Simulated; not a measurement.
# BS (doublet): wave-function methods side by side at distance B1–S2 = 1.261 Å, 6-31G, part 2 of 2

Gaussian basis; 6-31G, core rule «outside noble gas», up to 6 orbitals frozen. The steps go on from the part before.

## Step 15: CASSCF and NEVPT2, 9 electrons in 8 orbitals

Input file in.yaml:

```yaml
crystal:
  periodic: [false, false, false]
  atoms:
    - {symbol: B, position_ang: [0.000000, 0.000000, 0.000000]}
    - {symbol: S, position_ang: [0.000000, 0.000000, 1.261000]}
basis:
  gaussian: {orbitals: 6-31G}
magnetization: {spin_polarized: false, initial_magnetization: 1}
correlation: {method: sc_nevpt2, electrons: outside_noble_gas, active_space: {window: {electrons: 9, orbitals: 8}, shells: [{species: B, l: s, shell: 2}, {species: B, l: p, shell: 2}, {species: S, l: s, shell: 3}, {species: S, l: p, shell: 3}]}}
```

Run with:

```console
$ dft run in.yaml --threads 1 --pin off --events-out ev --progress --plain --max-ram 2393MiB
```

The program printed:

```text
Functional definition: HF
  name "HF"
  cite "Fock, Z. Phys. 61, 126 (1930) doi:10.1007/BF01340294"
  parent pbe
  exchange = exact_x
  correlation = 0
443 factors; integrals over basis functions are off by at most 6.0e-8 eV
mean field evaluation 1: about -11478.5856 eV, gradient 1.0e1 eV
mean field evaluation 2: about -11478.8178 eV, gradient 1.1e1 eV
mean field evaluation 4: about -11479.9749 eV, gradient 1.8e0 eV
mean field evaluation 8: about -11480.0052 eV, gradient 1.2e-1 eV
mean field -11480.00526744 eV, -421.8824121515 hartree, gradient 2.0e-6 eV, S^2 0.750000; 0 other end points of the search recorded, 0 dependent functions left out
reference -11480.00526744 eV, -421.8824121515 hartree; 11, 10 occupied and 11, 12 virtual orbitals, 443 factors
state -11481.91039658 eV, -421.9524243558 hartree
state -11481.91039658 eV, -421.9524243558 hartree; corrected -11482.57844184 eV, -421.9769745665 hartree
Total energy: -11482.57844184 eV, -421.9769745665 hartree
Checks for a lower state left out: starts, orbital_swaps
```

Wall time 1.6 s (1 thread of Arm Neoverse V2, shared host).

From the report: 1,000 determinants; active occupations 2.00, 1.98, 1.96, 1.96, 1.00, 0.05, 0.05, 0.01.

## Step 16: Full CI

Input file in.yaml:

```yaml
crystal:
  periodic: [false, false, false]
  atoms:
    - {symbol: B, position_ang: [0.000000, 0.000000, 0.000000]}
    - {symbol: S, position_ang: [0.000000, 0.000000, 1.261000]}
basis:
  gaussian: {orbitals: 6-31G}
magnetization: {spin_polarized: false, initial_magnetization: 1}
correlation: {method: fci, electrons: outside_noble_gas}
```

The command is unchanged.

The program printed:

```text
Functional definition: HF
  name "HF"
  cite "Fock, Z. Phys. 61, 126 (1930) doi:10.1007/BF01340294"
  parent pbe
  exchange = exact_x
  correlation = 0
443 factors; integrals over basis functions are off by at most 6.0e-8 eV
mean field evaluation 1: about -11478.5856 eV, gradient 1.0e1 eV
mean field evaluation 2: about -11478.8178 eV, gradient 1.1e1 eV
mean field evaluation 4: about -11479.9749 eV, gradient 1.8e0 eV
mean field evaluation 8: about -11480.0052 eV, gradient 1.2e-1 eV
mean field -11480.00526744 eV, -421.8824121515 hartree, gradient 2.0e-6 eV, S^2 0.750000; 0 other end points of the search recorded, 0 dependent functions left out
mean field evaluation 16: about -11478.5670 eV, gradient 8.8e0 eV
6 core orbitals not correlated: weight in the atoms' cores, before any rotation towards them, 1.000 or more for the frozen orbitals, at most 0.000 for the correlated occupied ones
reference -11480.00526744 eV, -421.8824121515 hartree; 5, 4 occupied and 11, 12 virtual orbitals, 443 factors
state -11482.85542345 eV, -421.9871534528 hartree
Total energy: -11482.85542345 eV, -421.9871534528 hartree
```

It took 13 s on 1 thread of Arm Neoverse V2, shared host; peak memory 0.26 GiB.

From the report: 1,989,600 determinants, symmetry A1.

## Step 17: Natural occupations

Natural occupations of the FCI state about the gap (report; correlated orbitals 1 to 10): 1.990, 1.974, 1.949, 1.949, 0.996, 0.048, 0.048, 0.013, 0.009, 0.006. The count of effectively unpaired electrons, Σ n²(2 − n)², is 1.04; a single determinant of this spin has 1.

## Step 18: All levels against the top one

The yardstick is full CI for this spin, exact in this basis with these frozen cores. Rows without a time come out of other runs: HF, MP2 and CCSD of CCSD(T), CCSDT of CCSDT(Q), CASSCF and MRCISD of the multireference runs.

Differences are taken before rounding.

| method | energy from the lowest RHF (kJ/mol) | from FCI (kJ/mol) | time |
| --- | --- | --- | --- |
| RHF | 0.0 | +275.0 |  |
| UHF | -10.0 | +265.0 |  |
| RMP2 | -231.6 | +43.4 |  |
| UMP2 | -232.8 | +42.2 |  |
| CISD | -255.0 | +20.0 | 0.45 s |
| RCCSD | -265.9 | +9.1 |  |
| UCCSD | -265.9 | +9.1 |  |
| RCCSD(T) | -273.6 | +1.4 | 0.33 s |
| UCCSD(T) | -273.4 | +1.6 | 0.3 s |
| BCCD(T) | -273.5 | +1.5 | 0.39 s |
| RCCSDT | -275.0 | 0.0 |  |
| UCCSDT | -275.0 | 0.0 |  |
| CISDTQ | -274.2 | +0.8 | 2 s |
| RCCSDT(Q) | -274.9 | +0.1 | 2.6 s |
| UCCSDT(Q) | -275.1 | 0.0 | 2.3 s |
| RCCSDTQ | -275.0 | 0.0 | 20 s |
| UCCSDTQ | -275.0 | 0.0 | 20 s |
| CASSCF pair | -38.0 | +237.0 |  |
| NEVPT2 pair | -243.3 | +31.7 | 0.24 s |
| MRCISD pair | -259.2 | +15.8 |  |
| MRCISD+Q pair | -272.2 | +2.8 | 0.45 s |
| CASSCF valence | -183.8 | +91.2 |  |
| NEVPT2 valence | -248.3 | +26.7 | 1.6 s |
| MRCISD valence | -272.3 | +2.7 |  |
| MRCISD+Q valence | -274.1 | +0.9 | 2.3 s |
| FCI | -275.0 | 0 | 13 s |

Among the levels timed on like hardware and quicker than the yardstick, those that no quicker one beats, quickest first: NEVPT2 pair (0.24 s, +31.7 kJ/mol); UCCSD(T) (0.3 s, +1.6 kJ/mol); RCCSD(T) (0.33 s, +1.4 kJ/mol); CISDTQ (2 s, +0.8 kJ/mol); UCCSDT(Q) (2.3 s, 0.0 kJ/mol).

## Step 19: Results

The summary covers parts 1 to 2.

```
                         quantity                                                                                                                                         value
         FCI below the RHF energy                                                                                                                                    -2.8502 eV
                    RMP2 from FCI                                                                                                                                  +43.4 kJ/mol
                    UMP2 from FCI                                                                                                                                  +42.2 kJ/mol
                   RCCSD from FCI                                                                                                                                   +9.1 kJ/mol
                RCCSD(T) from FCI                                                                                                                                   +1.4 kJ/mol
                UCCSD(T) from FCI                                                                                                                                   +1.6 kJ/mol
               RCCSDT(Q) from FCI                                                                                                                                   +0.1 kJ/mol
               UCCSDT(Q) from FCI                                                                                                                                    0.0 kJ/mol
             NEVPT2 pair from FCI                                                                                                                                  +31.7 kJ/mol
           MRCISD+Q pair from FCI                                                                                                                                   +2.8 kJ/mol
          NEVPT2 valence from FCI                                                                                                                                  +26.7 kJ/mol
levels within 1 kcal/mol (43 meV)  RCCSD(T), UCCSD(T), BCCD(T), RCCSDT, UCCSDT, CISDTQ, RCCSDT(Q), UCCSDT(Q), RCCSDTQ, UCCSDTQ, MRCISD+Q pair, MRCISD valence, MRCISD+Q valence
                    T1 diagnostic                                                                                                                                         0.025
   effectively unpaired electrons                                                                                                                                          1.04
```

RCCSD(T) lands +1.4 kJ/mol from the yardstick (0.5 % of the correlation energy). One determinant dominates. Of the multireference levels listed MRCISD+Q valence comes nearest in total energy (+0.9 kJ/mol), which doesn't show that its space is the better one. These misses are within one basis, not against nature; the frozen cores of restricted and unrestricted runs differ, which can shift their rows.

For cost: UCCSDT(Q) gets within 0.0 kJ/mol in 2.3 s, where FCI took 13 s; the quickest level in the cost chart, NEVPT2 pair, takes 0.24 s and misses by 31.7 kJ/mol.
